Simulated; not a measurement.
**AlPNH+ (doublet): one geometry, many settings**

Aim: run AlPNH+ (doublet) at one geometry under a spread of methods and options, and see what each costs and gives.

Program: an electronic-structure code, Gaussian basis. Level of theory: the settings change from run to run. These are calculated values, not measurements.

32 further runs of the same task are left out: 6 for a known fault of the program, 15 that didn't finish, 11 set aside as unsound or not needed.

## 1. What is computed

The geometry is a PBE0/def2-TZVP stationary point (not a proven minimum) of the parent state, kept for this charge and spin.

4 atoms, charge 1, spin multiplicity 2.

Atoms are counted from 1 here; the program's logs count them from 0.

Bond lengths: Al1–N2 1.771 Å, Al1–H4 1.594 Å, N2–P3 1.530 Å. Angles: N2–Al1–H4 118.3°, Al1–N2–P3 172.0°.

## 2. CISD/cc-pVDZ

in.yaml

```yaml
crystal:
  periodic: [false, false, false]
  atoms:
    - {symbol: Al, position_ang: [0.000000, -0.112704, 1.722124]}
    - {symbol: N, position_ang: [0.000000, 0.075179, -0.038622]}
    - {symbol: P, position_ang: [0.000000, 0.025048, -1.568052]}
    - {symbol: H, position_ang: [0.000000, 1.202529, 2.623060]}
basis:
  gaussian: {orbitals: cc-pVDZ}
total_charge: 1
magnetization: {spin_polarized: false, initial_magnetization: 1}
correlation: {active_space: {ras: {orbitals: [6, 1, 37], electrons: 13, max_holes: 2, max_particles: 2}, fixed_orbitals: true}}
scf: {lower_state_search: off}
output: {forces: true}
```

On the command line:

```
$ dft run in.yaml --threads 1 --pin off --events-out ev --progress --plain --max-ram 2393MiB
```

What it wrote:

```text
Functional definition: HF
  name "HF"
  cite "Fock, Z. Phys. 61, 126 (1930) doi:10.1007/BF01340294"
  parent pbe
  exchange = exact_x
  correlation = 0
these checks for a lower state are left out or cut short: starts, cluster_reference, orbital_swaps, neighbouring_geometries, increment
552 factors; integrals over basis functions are off by at most 1.0e-3 eV
mean field evaluation 1: about -17335.4694 eV, gradient 6.0e1 eV
mean field evaluation 2: about -17335.4755 eV, gradient 6.0e1 eV
mean field evaluation 4: about -17344.0635 eV, gradient 6.6e0 eV
mean field evaluation 8: about -17344.4418 eV, gradient 1.3e0 eV
mean field evaluation 16: about -17344.5007 eV, gradient 1.1e-4 eV
mean field -17344.50073884 eV, -637.3986456274 hartree, gradient 3.0e-6 eV, S^2 0.750000; 0 other end points of the search recorded, 0 dependent functions left out
reference -17344.50073884 eV, -637.3986456274 hartree; 18, 17 occupied and 37, 38 virtual orbitals, 552 factors
state -17352.67878355 eV, -637.6991832274 hartree
the calculation of the forces begins
Total energy: -17352.67878355 eV, -637.6991832274 hartree
Atom 0 at     0.000000    -0.112704     1.722124 Å, force    -0.000000    -0.173638     3.298472 eV/Å
Atom 1 at     0.000000     0.075179    -0.038622 Å, force    -0.000000     0.393869    -5.350747 eV/Å
Atom 2 at     0.000000     0.025048    -1.568052 Å, force     0.000000     0.041915     2.345256 eV/Å
Atom 3 at     0.000000     1.202529     2.623060 Å, force    -0.000000    -0.262146    -0.292981 eV/Å
Dipole moment:    -0.000000    -0.127797    -0.383370 e Å
Checks for a lower state left out: starts, cluster_reference, orbital_swaps, neighbouring_geometries, increment
```

Wall time 44 s (1 thread of Intel Xeon at 2.50GHz, shared host).

From the report: 67,617 determinants.

## 3. CCSD on ROHF/cc-pVDZ

in.yaml: that of step 2 with these lines changed.

```diff
@@ -11,3 +11,4 @@
 magnetization: {spin_polarized: false, initial_magnetization: 1}
-correlation: {active_space: {ras: {orbitals: [6, 1, 37], electrons: 13, max_holes: 2, max_particles: 2}, fixed_orbitals: true}}
+hamiltonian: {pseudopotentials: {relativity: scalar}}
+correlation: {method: ccsd, electrons: outside_noble_gas}
 scf: {lower_state_search: off}
```

The command is unchanged.

What it wrote:

```text
Functional definition: HF
  name "HF"
  cite "Fock, Z. Phys. 61, 126 (1930) doi:10.1007/BF01340294"
  parent pbe
  exchange = exact_x
  correlation = 0
these checks for a lower state are left out or cut short: starts, cluster_reference, orbital_swaps, neighbouring_geometries, increment
552 factors; integrals over basis functions are off by at most 1.0e-3 eV
mean field evaluation 1: about -17366.7927 eV, gradient 6.0e1 eV
mean field evaluation 2: about -17366.7988 eV, gradient 6.0e1 eV
mean field evaluation 4: about -17375.3960 eV, gradient 6.6e0 eV
mean field evaluation 8: about -17375.7815 eV, gradient 1.3e0 eV
mean field evaluation 16: about -17375.8370 eV, gradient 7.7e-5 eV
mean field -17375.83700402 eV, -638.5502321323 hartree, gradient 1.8e-6 eV, S^2 0.750000; 0 other end points of the search recorded, 0 dependent functions left out
11 core orbitals not correlated: weight in the atoms' cores, before any rotation towards them, 1.000 or more for the frozen orbitals, at most 0.000 for the correlated occupied ones
reference -17375.83700402 eV, -638.5502321323 hartree; 7, 6 occupied and 37, 38 virtual orbitals, 552 factors
second order -8.73122835 eV of doubles, -0.02127760 eV of singles
cycle   1  -8.55852159 eV  change    1.9e-1 eV  update   1.4e-1
cycle   2  -9.01406817 eV  change   -4.6e-1 eV  update   5.3e-2
cycle   3  -9.17478216 eV  change   -1.6e-1 eV  update   2.9e-2
cycle   4  -9.17866533 eV  change   -3.9e-3 eV  update   1.3e-2
cycle   5  -9.18774539 eV  change   -9.1e-3 eV  update   8.6e-3
cycle   6  -9.18568261 eV  change    2.1e-3 eV  update   4.5e-3
cycle   7  -9.18737963 eV  change   -1.7e-3 eV  update   2.5e-3
cycle   8  -9.18863000 eV  change   -1.3e-3 eV  update   1.1e-3
cycle   9  -9.18826022 eV  change    3.7e-4 eV  update   5.0e-4
cycle  10  -9.18826320 eV  change   -3.0e-6 eV  update   2.5e-4
cycle  11  -9.18828020 eV  change   -1.7e-5 eV  update   1.1e-4
cycle  12  -9.18826035 eV  change    2.0e-5 eV  update   5.1e-5
cycle  13  -9.18830343 eV  change   -4.3e-5 eV  update   1.9e-5
cycle  14  -9.18831793 eV  change   -1.5e-5 eV  update   8.6e-6
cycle  15  -9.18831376 eV  change    4.2e-6 eV  update   4.3e-6
cycle  16  -9.18831449 eV  change   -7.4e-7 eV  update   2.3e-6
cycle  17  -9.18831246 eV  change    2.0e-6 eV  update   1.1e-6
cycle  18  -9.18831155 eV  change    9.1e-7 eV  update   5.5e-7
the calculation of the forces begins
Total energy: -17385.02531557 eV, -638.8878963538 hartree
Relativity: scalar
Atom 0 at     0.000000    -0.112704     1.722124 Å, force    -0.000000    -0.212500     3.130052 eV/Å
Atom 1 at     0.000000     0.075179    -0.038622 Å, force    -0.000000     0.417193    -4.227464 eV/Å
Atom 2 at     0.000000     0.025048    -1.568052 Å, force     0.000000    -0.011357     1.291292 eV/Å
Atom 3 at     0.000000     1.202529     2.623060 Å, force     0.000000    -0.193336    -0.193880 eV/Å
Dipole moment:     0.000000    -0.124438    -0.277196 e Å
Checks for a lower state left out: starts, cluster_reference, orbital_swaps, neighbouring_geometries, increment
```

Wall time 23 s (1 thread of Intel Xeon at 2.50GHz, shared host).

From the report: correlation -9.1883 eV; T1 0.035; largest double amplitude 0.09.

## 4. BCCD(T) on UHF/cc-pVDZ

in.yaml: that of step 3 with these lines changed.

```diff
@@ -10,6 +10,4 @@
 total_charge: 1
-magnetization: {spin_polarized: false, initial_magnetization: 1}
+magnetization: {spin_polarized: true, initial_magnetization: 1}
 hamiltonian: {pseudopotentials: {relativity: scalar}}
-correlation: {method: ccsd, electrons: outside_noble_gas}
-scf: {lower_state_search: off}
-output: {forces: true}
+correlation: {method: bccd_t, electrons: outside_noble_gas}
```

Launched as before.

What it wrote:

```text
Functional definition: HF
  name "HF"
  cite "Fock, Z. Phys. 61, 126 (1930) doi:10.1007/BF01340294"
  parent pbe
  exchange = exact_x
  correlation = 0
552 factors; integrals over basis functions are off by at most 1.0e-3 eV
mean field evaluation 1: about -17366.7555 eV, gradient 4.4e1 eV
mean field evaluation 2: about -17366.7617 eV, gradient 4.4e1 eV
mean field evaluation 4: about -17375.4922 eV, gradient 3.8e0 eV
mean field evaluation 8: about -17375.9890 eV, gradient 9.6e-1 eV
mean field evaluation 16: about -17376.1210 eV, gradient 7.6e-4 eV
mean field evaluation 32: about -17376.1138 eV, gradient 2.0e-1 eV
mean field evaluation 64: about -17375.6438 eV, gradient 5.0e0 eV
mean field evaluation 96: about -17375.2202 eV, gradient 4.8e-4 eV
mean field evaluation 128: about -17374.7235 eV, gradient 5.6e0 eV
mean field evaluation 160: about -17375.1769 eV, gradient 5.2e-1 eV
mean field evaluation 192: about -17373.7631 eV, gradient 8.9e0 eV
mean field evaluation 224: about -17371.5228 eV, gradient 9.4e0 eV
mean field evaluation 256: about -17373.3413 eV, gradient 7.3e-4 eV
mean field evaluation 288: about -17373.9595 eV, gradient 2.8e0 eV
mean field evaluation 320: about -17372.4148 eV, gradient 2.7e-1 eV
mean field evaluation 352: about -17369.3867 eV, gradient 8.8e0 eV
mean field evaluation 384: about -17368.0776 eV, gradient 1.5e1 eV
mean field evaluation 416: about -17368.6485 eV, gradient 7.8e0 eV
mean field evaluation 448: about -17368.9093 eV, gradient 5.2e0 eV
mean field evaluation 480: about -17370.4760 eV, gradient 4.8e-1 eV
mean field evaluation 512: about -17376.1210 eV, gradient 2.0e-3 eV
mean field evaluation 544: about -17372.4170 eV, gradient 3.3e-4 eV
mean field evaluation 576: about -17372.6230 eV, gradient 4.6e0 eV
mean field evaluation 608: about -17372.3613 eV, gradient 1.4e-2 eV
mean field evaluation 640: about -17370.1249 eV, gradient 7.8e0 eV
mean field evaluation 672: about -17375.8397 eV, gradient 8.3e-2 eV
mean field -17376.12098595 eV, -638.5606682757 hartree, gradient 3.6e-6 eV, S^2 1.154686; 15 other end points of the search recorded, 0 dependent functions left out
determinant -17376.12098595 eV, -638.5606682757 hartree, with singles and doubles -17385.01936661 eV, -638.8876777334 hartree
determinant -17375.84279871 eV, -638.5504450833 hartree, with singles and doubles -17384.97921470 eV, -638.8862021779 hartree
determinant -17375.83945783 eV, -638.5503223084 hartree, with singles and doubles -17385.00233602 eV, -638.8870518708 hartree
determinant -17375.22016619 eV, -638.5275637602 hartree, with singles and doubles -17384.07771104 eV, -638.8530725295 hartree
determinant -17373.34131440 eV, -638.4585172304 hartree, with singles and doubles -17380.88475934 eV, -638.7357337190 hartree
determinant -17372.68261582 eV, -638.4343105041 hartree, with singles and doubles -17380.28401074 eV, -638.7136566149 hartree
determinant -17376.12098595 eV, -638.5606682757 hartree, with singles and doubles -17385.03229130 eV, -638.8881527071 hartree
determinant -17375.84279871 eV, -638.5504450833 hartree, with singles and doubles -17384.98538024 eV, -638.8864287576 hartree
determinant -17375.83945783 eV, -638.5503223084 hartree, with singles and doubles -17385.00441741 eV, -638.8871283608 hartree
11 core orbitals not correlated: weight in the atoms' cores, before any rotation towards them, 1.000 or more for the frozen orbitals, at most 0.000 for the correlated occupied ones
reference -17376.12098595 eV, -638.5606682757 hartree; 7, 6 occupied and 37, 38 virtual orbitals, 552 factors
second order -7.73208220 eV of doubles, -0.00000000 eV of singles
cycle   1  -8.81960863 eV  change    9.2e-2 eV  update   4.2e-2
cycle   2  -8.90288076 eV  change   -8.3e-2 eV  update   1.7e-2
cycle   3  -8.88267407 eV  change    2.0e-2 eV  update   1.2e-2
cycle   4  -8.87431949 eV  change    8.4e-3 eV  update   8.9e-3
cycle   5  -8.87339478 eV  change    9.2e-4 eV  update   5.4e-3
cycle   6  -8.87193275 eV  change    1.5e-3 eV  update   2.8e-3
cycle   7  -8.87177188 eV  change    1.6e-4 eV  update   1.6e-3
cycle   8  -8.87140123 eV  change    3.7e-4 eV  update   1.1e-3
cycle   9  -8.87093044 eV  change    4.7e-4 eV  update   6.8e-4
cycle  10  -8.87068850 eV  change    2.4e-4 eV  update   3.1e-4
cycle  11  -8.87069341 eV  change   -4.9e-6 eV  update   1.3e-4
cycle  12  -8.87056028 eV  change    1.3e-4 eV  update   5.6e-5
cycle  13  -8.87056333 eV  change   -3.0e-6 eV  update   2.8e-5
cycle  14  -8.87055609 eV  change    7.2e-6 eV  update   1.4e-5
cycle  15  -8.87055760 eV  change   -1.5e-6 eV  update   7.3e-6
perturbative correction -0.49654062 eV, -0.0182475311 hartree
Total energy: -17385.48808416 eV, -638.9049027860 hartree
Relativity: scalar
```

It took 1.7 min on 1 thread of Intel Xeon at 2.50GHz, shared host.

From the report: ⟨S²⟩ of the determinant 1.155 (pure doublet: 0.75); correlation -9.3671 eV; largest double amplitude 0.08.

## 5. All runs side by side

```csv
level,correlated,functions,energy (eV),time
CISD/cc-pVDZ,outside noble gas,55,-17352.6788,44 s
CCSD on ROHF/cc-pVDZ (relativity set),outside noble gas,55,-17385.0253,23 s
BCCD(T) on UHF/cc-pVDZ (relativity set),outside noble gas,55,-17385.4881,1.7 min
```

## 6. Outcome

| quantity | value |
| --- | --- |
| runs | 3 |
| quickest | CCSD on ROHF/cc-pVDZ (relativity set), 23 s |
| slowest | BCCD(T) on UHF/cc-pVDZ (relativity set), 1.7 min |

What this shows: Total energies in different bases, with other cores or another treatment of relativity can't be set against each other. BCCD(T) on UHF/cc-pVDZ (relativity set) took 5 times as long as CCSD on ROHF/cc-pVDZ (relativity set); the jobs differ in more than the method.
